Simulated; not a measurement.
# C₅H₆N+: single points with varied inputs, part 2 of 2

Gaussian basis; the settings change from run to run. The steps go on from the part before.

## (9) B3LYP/def2-TZVPP

This run has atoms shaken by 0.15 Å, a point charge of 2.00 e beside it.

in.yaml reads:

```yaml
crystal:
  periodic: [false, false, false]
  atoms:
    - {symbol: C, position_ang: [-0.868898, -1.011378, 0.019668]}
    - {symbol: C, position_ang: [0.019190, -1.154277, 1.005208]}
    - {symbol: C, position_ang: [1.157851, -0.139245, 0.784836]}
    - {symbol: N, position_ang: [0.938686, 0.879987, -0.132456]}
    - {symbol: C, position_ang: [-0.154752, 1.061641, -1.063633]}
    - {symbol: C, position_ang: [-1.439228, 0.167962, -0.823565]}
    - {symbol: H, position_ang: [-1.882998, -1.472331, 0.299991]}
    - {symbol: H, position_ang: [0.367873, -2.185101, 1.831041]}
    - {symbol: H, position_ang: [1.944638, -0.160444, 1.157981]}
    - {symbol: H, position_ang: [1.658654, 1.556421, -0.174126]}
    - {symbol: H, position_ang: [-0.296027, 1.707114, -1.445701]}
    - {symbol: H, position_ang: [-2.031739, 0.111366, -1.605004]}
basis:
  gaussian: {orbitals: def2-TZVPP, point_charges: [{charge: 2.00, position_ang: [4.987, 0.448, -0.428]}]}
total_charge: 1
hamiltonian: {xc: {name: B3LYP}}
output: {forces: true}
```

Run with:

```
> dft run in.yaml --threads 2 --pin off --events-out ev --progress --plain --max-ram 32768MiB --backend cpu
```

The log of the run, cut to the lines that bear on the results:

```text
Functional definition: B3LYP
  name "B3LYP"
  cite "Stephens, Devlin, Chabalowski & Frisch, J. Phys. Chem. 98, 11623 (1994) doi:10.1021/j100096a001"
  cite "Becke, Phys. Rev. A 38, 3098 (1988) doi:10.1103/PhysRevA.38.3098"
  cite "Lee, Yang & Parr, Phys. Rev. B 37, 785 (1988) doi:10.1103/PhysRevB.37.785"
  cite "Vosko, Wilk & Nusair, Can. J. Phys. 58, 1200 (1980) doi:10.1139/p80-159"
[...]
1409 factors; their error is unknown
[...]
mean field -6753.23316766 eV, -248.1767414057 hartree, gradient 1.5e-5 eV, S^2 0.000000; 0 other end points of the search recorded, 0 dependent functions left out
[...]
reference -6753.23342224 eV, -248.1767507615 hartree; 21, 21 occupied and 249, 249 virtual orbitals, 1409 factors
Total energy: -6753.23342224 eV, -248.1767507615 hartree
Atom 0 at    -0.868898    -1.011378     0.019668 Å, force    -9.653216     1.352189    -0.178745 eV/Å
[...]
Atom 2 at     1.157851    -0.139245     0.784836 Å, force   -16.156041    -0.932639    -7.013863 eV/Å
Atom 3 at     0.938686     0.879987    -0.132456 Å, force    -2.169041    -1.424560    -1.142833 eV/Å
Atom 4 at    -0.154752     1.061641    -1.063633 Å, force     1.434241   -28.763044    19.258242 eV/Å
Atom 5 at    -1.439228     0.167962    -0.823565 Å, force    13.218319    -0.084536     3.774532 eV/Å
Atom 6 at    -1.882998    -1.472331     0.299991 Å, force     1.708869    -1.095537    -0.844428 eV/Å
Atom 7 at     0.367873    -2.185101     1.831041 Å, force    -1.898755     3.435049    -2.786864 eV/Å
Atom 8 at     1.944638    -0.160444     1.157981 Å, force    12.452275    -0.071943     6.566481 eV/Å
Atom 9 at     1.658654     1.556421    -0.174126 Å, force     0.357668     1.129916    -0.143084 eV/Å
Atom 10 at    -0.296027     1.707114    -1.445701 Å, force    -3.977217    26.605160   -15.721980 eV/Å
Atom 11 at    -2.031739     0.111366    -1.605004 Å, force    -3.885233    -0.366749    -3.069504 eV/Å
Dipole moment:    -0.396047     0.046297    -0.001319 e Å
```

It took 14 s on 2 threads, shared host; peak memory 0.8 GiB.

Largest force 34.645 eV/Å.

## (10) PBEsol/def2-mTZVP

Set apart from the defaults: D3(BJ) with three-body dispersion.

in.yaml reads:

```yaml
crystal:
  periodic: [false, false, false]
  atoms:
    - {symbol: C, position_ang: [-1.030323, -0.911671, 0.135931]}
    - {symbol: C, position_ang: [0.119654, -1.044895, 0.903822]}
    - {symbol: C, position_ang: [1.131537, -0.126929, 0.752124]}
    - {symbol: N, position_ang: [0.985427, 0.872074, -0.129916]}
    - {symbol: C, position_ang: [-0.109579, 1.031342, -0.886848]}
    - {symbol: C, position_ang: [-1.146353, 0.136567, -0.768273]}
    - {symbol: H, position_ang: [-1.837854, -1.626576, 0.242211]}
    - {symbol: H, position_ang: [0.235066, -1.852309, 1.614464]}
    - {symbol: H, position_ang: [2.059026, -0.155415, 1.308501]}
    - {symbol: H, position_ang: [1.740804, 1.540540, -0.229525]}
    - {symbol: H, position_ang: [-0.116402, 1.874780, -1.564468]}
    - {symbol: H, position_ang: [-2.031002, 0.262502, -1.378013]}
basis:
  gaussian: {orbitals: def2-mTZVP}
total_charge: 1
hamiltonian: {xc: {name: PBEsol}, dispersion: d3bjatm}
output: {forces: true}
```

The command is unchanged.

The log of the run, cut to the lines that bear on the results:

```text
Functional definition: PBEsol
  name "PBEsol"
  cite "Perdew et al., Phys. Rev. Lett. 100, 136406 (2008) doi:10.1103/PhysRevLett.100.136406"
  cite "Perdew, Burke & Ernzerhof, Phys. Rev. Lett. 77, 3865 (1996) doi:10.1103/PhysRevLett.77.3865"
  parent pbesol
[...]
1322 factors; their error is unknown
[...]
mean field -6731.17971268 eV, -247.3662918835 hartree, gradient 3.0e-5 eV, S^2 0.000000; 0 other end points of the search recorded, 0 dependent functions left out
[...]
reference -6731.17975107 eV, -247.3662932945 hartree; 21, 21 occupied and 111, 111 virtual orbitals, 1322 factors
Total energy: -6731.28589838 eV, -247.3701941359 hartree
Atom 0 at    -1.030323    -0.911671     0.135931 Å, force     0.002453     0.001450    -0.000803 eV/Å
Atom 1 at     0.119654    -1.044895     0.903822 Å, force    -0.067564     0.020614    -0.058976 eV/Å
Atom 2 at     1.131537    -0.126929     0.752124 Å, force     0.063433    -0.111260     0.128066 eV/Å
Atom 3 at     0.985427     0.872074    -0.129916 Å, force    -0.097177    -0.085752     0.012933 eV/Å
Atom 4 at    -0.109579     1.031342    -0.886848 Å, force    -0.122062     0.061545    -0.118800 eV/Å
Atom 5 at    -1.146353     0.136567    -0.768273 Å, force     0.022672    -0.063084     0.063008 eV/Å
Atom 6 at    -1.837854    -1.626576     0.242211 Å, force    -0.287692    -0.254119     0.038259 eV/Å
Atom 7 at     0.235066    -1.852309     1.614464 Å, force     0.040303    -0.294371     0.260098 eV/Å
Atom 8 at     2.059026    -0.155415     1.308501 Å, force     0.333876    -0.018548     0.205810 eV/Å
Atom 9 at     1.740804     1.540540    -0.229525 Å, force     0.446455     0.395024    -0.058873 eV/Å
Atom 10 at    -0.116402     1.874780    -1.564468 Å, force    -0.010973     0.303338    -0.249070 eV/Å
Atom 11 at    -2.031002     0.262502    -1.378013 Å, force    -0.323724     0.045165    -0.221651 eV/Å
Dipole moment:     0.299230     0.264684    -0.039540 e Å
```

Wall time 3 s (2 threads, shared host).

Largest force 0.599 eV/Å.

## (11) The runs in one table

```
                 level  charge  multiplicity              geometry  functions  energy (eV)     time
     HSE06/def2-mTZVPP       1             1               relaxed        149    -6760.041     15 s
   B3LYP5/x2c-TZVPPall       1             1                shaken        270    -6758.507     16 s
         wB97M-V/6-31G       1             1               relaxed         66    -6761.751    9.1 s
  wB97X-V/x2c-TZVPPall       1             1               relaxed        270    -6769.499     20 s
     revPBE/def2-mTZVP       1             1               relaxed        132    -6766.947    6.5 s
  rPW86-PBE/cc-pVTZ-DK       1             1                scaled        264    -6785.956     19 s
rPW86-PBE/x2c-TZVPPall       1             3               relaxed        270    -6783.016  2.7 min
      B3LYP/def2-TZVPP       1             1  shaken, point charge        270    -6753.233     14 s
     PBEsol/def2-mTZVP       1             1               relaxed        132    -6731.286      3 s
```

## (12) Results

The summary covers parts 1 to 2.

```
                                         quantity                            value
                                             runs                                9
                                         quickest           PBEsol/def2-mTZVP, 3 s
                                          slowest  rPW86-PBE/x2c-TZVPPall, 2.7 min
spread of total energies, same state and geometry                          38.2 eV
```

What this shows: Run time spans a factor of 54, from PBEsol/def2-mTZVP to rPW86-PBE/x2c-TZVPPall. The jobs differ in tasks and options as well as level. The totals spread over 38 eV; they can't be compared across methods or bases. At the PBE0-D4/def2-TZVP geometry and in the same state, runs without warnings or point charges leave forces up to 0.85 eV/Å (wB97M-V/6-31G), against 24.0 eV/Å where the atoms were moved.
